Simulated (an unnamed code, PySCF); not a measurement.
**Cohesive energy of some alkali halides**

Method: PBE (unnamed code, PySCF; the runs differ in potentials, basis or settings). References are measured values corrected to a static lattice or taken at low temperature (these still hold zero-point motion).

Values in eV/atom.

| solid | reference | PBE | error (eV/atom) |
|---|---|---|---|
| rock-salt KCl | 3.37 | 3.13 | -0.24 |
| rock-salt NaCl | 3.34 | ? | ? |
| rock-salt KF | 3.85 | 3.73 | -0.12 |
| CsCl-type CsCl | 3.33† | 3.03 | -0.30 |
| rock-salt LiF | 4.46 | 4.32 | -0.14 |
| rock-salt LiCl | 3.59 | 3.37 | -0.22 |
| rock-salt RbCl | 3.32 | 3.09 | -0.23 |
| rock-salt NaF | 3.97 | 3.82 | -0.15 |

Question: Estimate the withheld PBE value.

Answer: The errors of the other rows run from -0.30 eV/atom to -0.12 eV/atom, with a median of -0.22 eV/atom; carried to the reference 3.34 it gives 3.12 eV/atom. The run gives 3.11 eV/atom (-0.23 eV/atom); the row was picked among those where that median comes within half of the row's own error. Over these 8 solids the mean error is -0.20 eV/atom, the mean absolute error 0.20 eV/atom (median 0.22 eV/atom), and the worst case CsCl-type CsCl at -0.30 eV/atom (its reference is marked and can be at fault), while the 7 unmarked rows have a mean absolute error of 0.19 eV/atom; the value is too low in 8 of 8 cases.

All these references are brought to a static lattice.

Spin–orbit coupling is left out, also for the solids with elements from indium on (CsCl-type CsCl); its size isn't shown.

† marks references with one source in our tables, § those from which another value on file, of any temperature, differs by over 15 %.

Differences are worked out from the printed values.

Free atoms are spin-polarised, in the lowest state found; at levels without +SOC their spin–orbit coupling is left out. The solid named is at each level's own relaxed cell; a reference phase can be a single point on another level's cell. The unnamed code's density-functional and Hartree–Fock values are scalar-relativistic unless marked +SOC, with PAW data made under PBE.

Not in this set, of the alkali halides with a reference value in our tables and a result at some level: 5 for spin–orbit terms of free atoms that are large (Br, In, Sn, Te, I, elements past barium) (CsCl-type CsBr, CsCl-type CsI, rock-salt KBr, rock-salt LiBr, rock-salt RbBr); 2 for sources at odds (rock-salt KI, rock-salt NaI). These can be a level's worst cases. At least 5 more with a reference value are held back for tests. Layered and molecular crystals are counted apart.

References as tabulated in Mejia-Rodriguez and Trickey (2018), arXiv:1807.09216; Doll and Stoll (1997), arXiv:cond-mat/9707218; Doll and Stoll (1998), arXiv:cond-mat/9801031. Worked out here from the CRC Handbook's enthalpies at 298 K, with a Debye model for the thermal and zero-point parts: CsCl.
